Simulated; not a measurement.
# AlHO+ (doublet): correlated methods under varied settings

Aim: run AlHO+ (doublet) at one geometry under a spread of methods and options, and see what each costs and gives.

Program: an electronic-structure code, Gaussian basis. Level of theory: the settings change from run to run. These are calculated values, not measurements.

15 further runs of the same task are left out: 7 for a known fault of the program, 2 that didn't finish, 6 set aside as unsound or not needed.

### Step 1. The system

The geometry is a PBE0/def2-TZVP stationary point (not a proven minimum) of the parent state, kept for this charge and spin.

3 atoms, charge 1, spin multiplicity 2.

Atoms are counted from 1 here; the program's logs count them from 0.

Bond lengths: Al1–O2 1.674 Å, O2–H3 0.950 Å. Angles: Al1–O2–H3 180.0°.

### Step 2. MP2 on UHF/6-31G

The input, in.yaml:

```yaml
crystal:
  periodic: [false, false, false]
  atoms:
    - {symbol: Al, position_ang: [0.000000, 0.000000, 1.432992]}
    - {symbol: O, position_ang: [0.000000, 0.000000, -0.241478]}
    - {symbol: H, position_ang: [0.000000, 0.000000, -1.191514]}
basis:
  gaussian: {orbitals: 6-31G}
total_charge: 1
magnetization: {spin_polarized: true, initial_magnetization: 1}
correlation: {method: mp2, electrons: valence}
```

Started as:

```sh
> dft run in.yaml --threads 1 --pin off --events-out ev --progress --plain --max-ram 2393MiB
```

The program printed:

```text
Functional definition: HF
  name "HF"
  cite "Fock, Z. Phys. 61, 126 (1930) doi:10.1007/BF01340294"
  parent pbe
  exchange = exact_x
  correlation = 0
245 factors; integrals over basis functions are off by at most 3.0e-4 eV
mean field evaluation 1: about -8617.1294 eV, gradient 5.2e1 eV
mean field evaluation 2: about -8617.1404 eV, gradient 5.2e1 eV
mean field evaluation 4: about -8627.6747 eV, gradient 3.7e0 eV
mean field evaluation 8: about -8627.8324 eV, gradient 8.6e-4 eV
mean field evaluation 16: about -8625.6329 eV, gradient 1.7e-1 eV
mean field evaluation 32: about -8625.6044 eV, gradient 1.4e0 eV
mean field -8627.83244655 eV, -317.0669942558 hartree, gradient 1.7e-6 eV, S^2 0.754162; 3 other end points of the search recorded, 0 dependent functions left out
6 core orbitals not correlated: weight in the atoms' cores, before any rotation towards them, 1.000 or more for the frozen orbitals, at most 0.000 for the correlated occupied ones
reference -8627.83244655 eV, -317.0669942558 hartree; 5, 4 occupied and 13, 14 virtual orbitals, 245 factors
second order -3.81981911 eV of doubles, -0.00000000 eV of singles
Total energy: -8631.65226566 eV, -317.2073700190 hartree
```

It took 0.36 s on 1 thread of AMD EPYC 7R43, shared host.

From the report: ⟨S²⟩ of the determinant 0.754 (pure doublet: 0.75).

### Step 3. BCCD(T) on ROHF/6-31G

The input, in.yaml:

```yaml
crystal:
  periodic: [false, false, false]
  atoms:
    - {symbol: Al, position_ang: [0.000000, 0.000000, 1.432992]}
    - {symbol: O, position_ang: [0.000000, 0.000000, -0.241478]}
    - {symbol: H, position_ang: [0.000000, 0.000000, -1.191514]}
basis:
  gaussian: {orbitals: 6-31G, fitting: {mean_field: def2-universal-jkfit}}
total_charge: 1
magnetization: {spin_polarized: false, initial_magnetization: 1}
correlation: {method: bccd_t, electrons: outside_noble_gas}
scf: {lower_state_search: full}
```

Same command.

The program printed, cut to the lines that bear on the results:

```text
Functional definition: HF
  name "HF"
  cite "Fock, Z. Phys. 61, 126 (1930) doi:10.1007/BF01340294"
  parent pbe
[...]
223 factors; integrals over basis functions are off by at most 1.8e-2 eV
[...]
mean field -8627.81469269 eV, -317.0663418135 hartree, gradient 2.7e-6 eV, S^2 0.750000; 9 other end points of the search recorded, 0 dependent functions left out
[...]
determinant -8627.81469269 eV, -317.0663418135 hartree, with singles and doubles -8631.73853142 eV, -317.2105402272 hartree
determinant -8625.59381257 eV, -316.9847259745 hartree, with singles and doubles -8629.21009510 eV, -317.1176219061 hartree
6 core orbitals not correlated: weight in the atoms' cores, before any rotation towards them, 1.000 or more for the frozen orbitals, at most 0.000 for the correlated occupied ones
reference -8627.81469269 eV, -317.0663418135 hartree; 5, 4 occupied and 13, 14 virtual orbitals, 223 factors
second order -3.81324345 eV of doubles, -0.00807557 eV of singles
cycle   1  -3.88522046 eV  change    3.9e-2 eV  update   1.9e-2
[...]
cycle   9  -3.88897746 eV  change   -1.6e-6 eV  update   7.1e-6
perturbative correction -0.12611987 eV, -0.0046348196 hartree
Total energy: -8631.82979001 eV, -317.2138939187 hartree
```

Wall time 1.1 s (1 thread of AMD EPYC 7R43, shared host).

From the report: correlation -4.0151 eV; largest double amplitude 0.05.

### Step 4. CASCI(3,4)/6-31G

The input, in.yaml:

```yaml
crystal:
  periodic: [false, false, false]
  atoms:
    - {symbol: Al, position_ang: [0.000000, 0.000000, 1.432992]}
    - {symbol: O, position_ang: [0.000000, 0.000000, -0.241478]}
    - {symbol: H, position_ang: [0.000000, 0.000000, -1.191514]}
basis:
  gaussian: {orbitals: 6-31G, point_charges: [{charge: 0.50, position_ang: [4.338, -0.566, 0.082]}]}
total_charge: 1
magnetization: {spin_polarized: false, initial_magnetization: 1}
hamiltonian: {pseudopotentials: {relativity: scalar}}
correlation: {active_space: {window: {electrons: 3, orbitals: 4}, fixed_orbitals: true}}
output: {forces: true}
```

The command is unchanged.

The program printed, cut to the lines that bear on the results:

```text
Functional definition: HF
  name "HF"
  cite "Fock, Z. Phys. 61, 126 (1930) doi:10.1007/BF01340294"
  parent pbe
[...]
245 factors; integrals over basis functions are off by at most 3.0e-4 eV
[...]
mean field -8638.38991479 eV, -317.4549740576 hartree, gradient 1.3e-6 eV, S^2 0.750000; 4 other end points of the search recorded, 0 dependent functions left out
reference -8638.38991479 eV, -317.4549740576 hartree; 11, 10 occupied and 13, 14 virtual orbitals, 245 factors
state -8638.42918268 eV, -317.4564171258 hartree
[...]
Total energy: -8638.42918268 eV, -317.4564171258 hartree
Relativity: scalar
Atom 0 at     0.000000     0.000000     1.432992 Å, force    -0.456067     0.059505    -1.784788 eV/Å
Atom 1 at     0.000000     0.000000    -0.241478 Å, force     0.356244    -0.046481     1.498135 eV/Å
Atom 2 at     0.000000     0.000000    -1.191514 Å, force    -0.189392     0.024711     0.399651 eV/Å
Dipole moment:    -0.057603     0.007516     0.743701 e Å
```

Wall time 0.39 s (1 thread of AMD EPYC 7R43, shared host).

From the report: 24 determinants; active occupations 2.00, 1.00, 0.00, 0.00.

### Step 5. NEVPT4(SD)(3,6)/cc-pVDZ

The input, in.yaml:

```yaml
crystal:
  periodic: [false, false, false]
  atoms:
    - {symbol: Al, position_ang: [0.000000, 0.000000, 1.432992]}
    - {symbol: O, position_ang: [0.000000, 0.000000, -0.241478]}
    - {symbol: H, position_ang: [0.000000, 0.000000, -1.191514]}
basis:
  gaussian: {orbitals: cc-pVDZ}
total_charge: 1
magnetization: {spin_polarized: false, initial_magnetization: 1}
hamiltonian: {pseudopotentials: {relativity: none}}
correlation: {method: fic_nevpt4_sd, electrons: valence, active_space: {window: {electrons: 3, orbitals: 6}}}
scf: {lower_state_search: light}
```

Same command.

The program printed:

```text
Functional definition: HF
  name "HF"
  cite "Fock, Z. Phys. 61, 126 (1930) doi:10.1007/BF01340294"
  parent pbe
  exchange = exact_x
  correlation = 0
353 factors; integrals over basis functions are off by at most 1.4e-3 eV
mean field evaluation 1: about -8618.2082 eV, gradient 7.3e1 eV
mean field evaluation 2: about -8618.2092 eV, gradient 7.3e1 eV
mean field evaluation 4: about -8628.0066 eV, gradient 2.0e1 eV
mean field evaluation 8: about -8629.0968 eV, gradient 4.3e-1 eV
mean field evaluation 16: about -8626.6784 eV, gradient 1.3e-1 eV
mean field -8629.09743382 eV, -317.1134816804 hartree, gradient 2.0e-6 eV, S^2 0.750000; 4 other end points of the search recorded, 0 dependent functions left out
reference -8629.09743382 eV, -317.1134816804 hartree; 11, 10 occupied and 26, 27 virtual orbitals, 353 factors
state -8629.80958822 eV, -317.1396528719 hartree
state -8629.80958822 eV, -317.1396528719 hartree; corrected -8635.06653712 eV, -317.3328421808 hartree
Total energy: -8635.06653712 eV, -317.3328421808 hartree
```

It took 2.7 s on 1 thread of AMD EPYC 7R43, shared host.

From the report: 32 determinants; active occupations 1.98, 1.00, 0.01, 0.00, 0.00, 0.00.

### Step 6. HF/def2-SVPD

The input, in.yaml:

```yaml
crystal:
  periodic: [false, false, false]
  atoms:
    - {symbol: Al, position_ang: [0.000000, 0.000000, 1.432992]}
    - {symbol: O, position_ang: [0.000000, 0.000000, -0.241478]}
    - {symbol: H, position_ang: [0.000000, 0.000000, -1.191514]}
basis:
  gaussian: {orbitals: def2-SVPD}
total_charge: 1
magnetization: {spin_polarized: false, initial_magnetization: 1}
hamiltonian: {xc: hf}
output: {orbitals: {seedname: orbitals}}
```

The command is unchanged.

The program printed:

```text
Functional definition: HF
  name "HF"
  cite "Fock, Z. Phys. 61, 126 (1930) doi:10.1007/BF01340294"
  parent pbe
  exchange = exact_x
  correlation = 0
552 factors; their error is unknown
mean field evaluation 1: about -8613.9177 eV, gradient 7.4e1 eV
mean field evaluation 2: about -8603.9136 eV, gradient 8.7e1 eV
mean field evaluation 4: about -8625.1112 eV, gradient 4.8e0 eV
mean field evaluation 8: about -8625.2053 eV, gradient 1.3e-1 eV
mean field evaluation 16: about -8622.1727 eV, gradient 1.9e1 eV
mean field -8625.57174488 eV, -316.9839150019 hartree, gradient 1.6e-5 eV, S^2 0.750000; 0 other end points of the search recorded, 0 dependent functions left out
reference -8625.57174488 eV, -316.9839150019 hartree; 11, 10 occupied and 44, 45 virtual orbitals, 552 factors
Total energy: -8625.57174488 eV, -316.9839150019 hartree
```

Wall time 0.45 s (1 thread of AMD EPYC 7R43, shared host).

### Step 7. MRCISD+Q(relaxed)(1,6)/6-31G*

Changes to in.yaml since step 6:

```diff
@@ -7,6 +7,6 @@
 basis:
-  gaussian: {orbitals: def2-SVPD}
+  gaussian: {orbitals: "6-31G*"}
 total_charge: 1
 magnetization: {spin_polarized: false, initial_magnetization: 1}
-hamiltonian: {xc: hf}
-output: {orbitals: {seedname: orbitals}}
+correlation: {method: fic_mrcisd_q_relaxed, electrons: outside_noble_gas, active_space: {window: {electrons: 1, orbitals: 6}, states: [{multiplicity: 2, weights: [0.5, 1, 1]}]}}
+accuracy: high
```

Launched as before.

The program printed, cut to the lines that bear on the results:

```text
Functional definition: HF
  name "HF"
  cite "Fock, Z. Phys. 61, 126 (1930) doi:10.1007/BF01340294"
  parent pbe
[...]
613 factors; integrals over basis functions are off by at most 3.6e-9 eV
[...]
mean field -8628.51921186 eV, -317.0922324156 hartree, gradient 1.5e-8 eV, S^2 0.750000; 4 other end points of the search recorded, 0 dependent functions left out
reference -8628.51921186 eV, -317.0922324156 hartree; 11, 10 occupied and 25, 26 virtual orbitals, 613 factors
state -8628.49805536 eV, -317.0914549283 hartree
state -8622.60911966 eV, -316.8750405332 hartree
state -8622.60911966 eV, -316.8750405332 hartree
contracted CI cycle   1: correlation 0.00000000 eV, 0.0000000000 hartree, residual 2.45e1 eV
contracted CI cycle   2: correlation -5.32661525 eV, -0.1957495001 hartree, residual 3.41e0 eV
contracted CI cycle   3: correlation -5.48899711 eV, -0.2017169233 hartree, residual 1.12e0 eV
[...]
contracted CI cycle  12: correlation -5.58685482 eV, -0.2053131276 hartree, residual 1.42e-4 eV
contracted CI cycle  13: correlation -5.58685482 eV, -0.2053131276 hartree, residual 4.45e-5 eV
contracted CI cycle  14: correlation -5.58685482 eV, -0.2053131276 hartree, residual 1.18e-5 eV
contracted CI cycle  15: correlation -5.58685482 eV, -0.2053131276 hartree, residual 2.94e-6 eV
contracted CI cycle  16: correlation -5.58685482 eV, -0.2053131276 hartree, residual 8.97e-7 eV
contracted CI cycle  17: correlation -5.58685482 eV, -0.2053131276 hartree, residual 3.46e-7 eV
contracted CI cycle  18: correlation -5.58685482 eV, -0.2053131276 hartree, residual 1.48e-7 eV
state -8622.60911966 eV, -316.8750405332 hartree; corrected -8628.63579320 eV, -317.0965167009 hartree
state -8622.60911966 eV, -316.8750405332 hartree; corrected -8628.63579320 eV, -317.0965167009 hartree
WARN: 3 active orbitals are nearly empty or full. The corrections depend on them more than the energy does, and are more stable in an active space without them
Total energy: -8629.78141515 eV, -317.1386175309 hartree
```

Run time: 4.8 s. Hardware: 1 thread of AMD EPYC 7R43, shared host.

From the report: 3 determinants; active occupations (of the averaged states) 0.40, 0.40, 0.20, 0.00, 0.00, 0.00. The report marks this result as in doubt.

### Step 8. HF/def2-mTZVP

The input, in.yaml:

```yaml
crystal:
  periodic: [false, false, false]
  atoms:
    - {symbol: Al, position_ang: [0.000000, 0.000000, 1.432992]}
    - {symbol: O, position_ang: [0.000000, 0.000000, -0.241478]}
    - {symbol: H, position_ang: [0.000000, 0.000000, -1.191514]}
basis:
  gaussian: {orbitals: def2-mTZVP}
total_charge: 1
magnetization: {spin_polarized: true, initial_magnetization: 1}
hamiltonian: {xc: hf}
output: {orbitals: {seedname: orbitals}}
```

Launched as before.

The program printed:

```text
Functional definition: HF
  name "HF"
  cite "Fock, Z. Phys. 61, 126 (1930) doi:10.1007/BF01340294"
  parent pbe
  exchange = exact_x
  correlation = 0
439 factors; integrals over basis functions are off by at most 1.1e-3 eV
mean field evaluation 1: about -8618.3370 eV, gradient 5.8e1 eV
mean field evaluation 2: about -8618.3607 eV, gradient 5.7e1 eV
mean field evaluation 4: about -8629.7064 eV, gradient 4.5e0 eV
mean field evaluation 8: about -8629.9192 eV, gradient 3.5e-1 eV
mean field evaluation 16: about -8626.9081 eV, gradient 1.5e1 eV
mean field evaluation 32: about -8620.1384 eV, gradient 3.0e1 eV
mean field -8629.92155767 eV, -317.1437676733 hartree, gradient 2.9e-5 eV, S^2 0.752102; 0 other end points of the search recorded, 0 dependent functions left out
reference -8629.92155767 eV, -317.1437676733 hartree; 11, 10 occupied and 38, 39 virtual orbitals, 439 factors
Total energy: -8629.92155767 eV, -317.1437676733 hartree
```

Run time: 0.54 s. Hardware: 1 thread of AMD EPYC 7R43, shared host.

From the report: ⟨S²⟩ of the determinant 0.752 (pure doublet: 0.75).

### Step 9. BCCD(T) on ROHF/def2-mTZVP

Changes to in.yaml since step 8:

```diff
@@ -9,4 +9,4 @@
 total_charge: 1
-magnetization: {spin_polarized: true, initial_magnetization: 1}
-hamiltonian: {xc: hf}
-output: {orbitals: {seedname: orbitals}}
+magnetization: {spin_polarized: false, initial_magnetization: 1}
+correlation: {method: bccd_t, electrons: valence}
+output: {forces: true}
```

Same command.

The program printed, cut to the lines that bear on the results:

```text
Functional definition: HF
  name "HF"
  cite "Fock, Z. Phys. 61, 126 (1930) doi:10.1007/BF01340294"
  parent pbe
[...]
439 factors; integrals over basis functions are off by at most 1.1e-3 eV
[...]
mean field -8629.90910892 eV, -317.1433101902 hartree, gradient 7.7e-6 eV, S^2 0.750000; 2 other end points of the search recorded, 0 dependent functions left out
[...]
determinant -8629.90910892 eV, -317.1433101902 hartree, with singles and doubles -8636.18223119 eV, -317.3738431815 hartree
determinant -8627.47431988 eV, -317.0538333436 hartree, with singles and doubles -8633.37927006 eV, -317.2708362599 hartree
6 core orbitals not correlated: weight in the atoms' cores, before any rotation towards them, 1.000 or more for the frozen orbitals, at most 0.000 for the correlated occupied ones
reference -8629.90910892 eV, -317.1433101902 hartree; 5, 4 occupied and 38, 39 virtual orbitals, 439 factors
second order -6.18415532 eV of doubles, -0.00570286 eV of singles
cycle   1  -6.23455322 eV  change   -7.0e-2 eV  update   2.3e-2
[...]
cycle  11  -6.24927442 eV  change   -2.3e-7 eV  update   1.5e-6
perturbative correction -0.23416535 eV, -0.0086054179 hartree
[...]
Total energy: -8636.39254869 eV, -317.3815722073 hartree
Atom 0 at     0.000000     0.000000     1.432992 Å, force     0.000000    -0.000000    -2.281855 eV/Å
Atom 1 at     0.000000     0.000000    -0.241478 Å, force    -0.000000     0.000000     3.180544 eV/Å
Atom 2 at     0.000000     0.000000    -1.191514 Å, force     0.000000     0.000000    -0.898689 eV/Å
Dipole moment:    -0.000000     0.000000     0.625856 e Å
```

Run time: 6.5 s. Hardware: 1 thread of AMD EPYC 7R43, shared host.

From the report: correlation -6.4834 eV; largest double amplitude 0.04.

### Step 10. MRCISD+Q(relaxed)(9,6)/6-31G

The input, in.yaml:

```yaml
crystal:
  periodic: [false, false, false]
  atoms:
    - {symbol: Al, position_ang: [0.000000, 0.000000, 1.432992]}
    - {symbol: O, position_ang: [0.000000, 0.000000, -0.241478]}
    - {symbol: H, position_ang: [0.000000, 0.000000, -1.191514]}
basis:
  gaussian: {orbitals: 6-31G}
total_charge: 1
magnetization: {spin_polarized: false, initial_magnetization: 1}
correlation: {method: fic_mrcisd_q_relaxed, electrons: valence, active_space: {window: {electrons: 9, orbitals: 6}, states: [{multiplicity: 2, weights: [1, 1, 0.5, 0.5]}]}}
accuracy: high
scf: {lower_state_search: off}
```

The command is unchanged.

The program printed, cut to the lines that bear on the results:

```text
Functional definition: HF
  name "HF"
  cite "Fock, Z. Phys. 61, 126 (1930) doi:10.1007/BF01340294"
  parent pbe
[...]
463 factors; integrals over basis functions are off by at most 3.7e-9 eV
[...]
mean field -8627.81557538 eV, -317.0663742519 hartree, gradient 1.6e-8 eV, S^2 0.750000; 0 other end points of the search recorded, 0 dependent functions left out
reference -8627.81557538 eV, -317.0663742519 hartree; 11, 10 occupied and 13, 14 virtual orbitals, 463 factors
state -8627.09249417 eV, -317.0398015074 hartree
state -8625.89974900 eV, -316.9959689310 hartree
state -8625.82460516 eV, -316.9932074458 hartree
state -8622.70188506 eV, -316.8784495987 hartree
contracted CI cycle   1: correlation 0.00000000 eV, 0.0000000000 hartree, residual 1.84e1 eV
contracted CI cycle   2: correlation -3.67385968 eV, -0.1350118530 hartree, residual 5.19e0 eV
[...]
contracted CI cycle   9: correlation -2.80376941 eV, -0.1030366252 hartree, residual 3.11e-3 eV
contracted CI cycle  10: correlation -2.80376956 eV, -0.1030366308 hartree, residual 1.09e-3 eV
contracted CI cycle  11: correlation -2.80376957 eV, -0.1030366314 hartree, residual 3.29e-4 eV
contracted CI cycle  12: correlation -2.80376958 eV, -0.1030366315 hartree, residual 1.21e-4 eV
contracted CI cycle  13: correlation -2.80376958 eV, -0.1030366315 hartree, residual 3.01e-5 eV
contracted CI cycle  14: correlation -2.80376958 eV, -0.1030366315 hartree, residual 9.21e-6 eV
contracted CI cycle  15: correlation -2.80376958 eV, -0.1030366315 hartree, residual 2.23e-6 eV
contracted CI cycle  16: correlation -2.80376958 eV, -0.1030366315 hartree, residual 6.76e-7 eV
state -8622.70188506 eV, -316.8784495987 hartree; corrected -8625.61906913 eV, -316.9856541360 hartree
Total energy: -8629.49748801 eV, -317.1281834008 hartree
Checks for a lower state left out: stability, starts, cluster_reference, orbital_swaps, neighbouring_geometries, increment
```

Run time: 2.7 s. Hardware: 1 thread of AMD EPYC 7R43, shared host.

From the report: 27 determinants; active occupations (of the averaged states) 2.00, 1.99, 1.67, 1.61, 1.47, 0.26.

### Step 11. The runs in one table

Where basis and cores are those of an earlier FCI/6-31G run (-8631.8518 eV), and the state is the same kind, the miss against it is given. † marks a result that the program doubts.

```
                                                   level         correlated  functions  energy (eV)  from FCI (meV)    time
                                        MP2 on UHF/6-31G            valence         24   -8631.6523           199.5  0.36 s
                                   BCCD(T) on ROHF/6-31G  outside noble gas         24   -8631.8298            22.0   1.1 s
CASCI(3,4)/6-31G (beside a point charge, relativity set)                            24   -8638.4292                  0.39 s
                                 NEVPT4(SD)(3,6)/cc-pVDZ            valence         37   -8635.0665                   2.7 s
                                            HF/def2-SVPD                            55   -8625.5717                  0.45 s
MRCISD+Q(relaxed)(1,6)/6-31G* (mean of several states) †  outside noble gas         36   -8629.7814                   4.8 s
                                           HF/def2-mTZVP                            49   -8629.9216                  0.54 s
                              BCCD(T) on ROHF/def2-mTZVP            valence         49   -8636.3925                   6.5 s
   MRCISD+Q(relaxed)(9,6)/6-31G (mean of several states)            valence         24   -8629.4975                   2.7 s
```

### Step 12. Results

| quantity | value |
| --- | --- |
| runs | 9 |
| quickest | MP2 on UHF/6-31G, 0.36 s |
| slowest | BCCD(T) on ROHF/def2-mTZVP, 6.5 s |

In words: Total energies in different bases, with other cores or another treatment of relativity can't be set against each other. BCCD(T) on ROHF/def2-mTZVP took 18 times as long as MP2 on UHF/6-31G; the jobs differ in more than the method. Among the correlated runs with a miss given, it spans +22 to +199 meV.
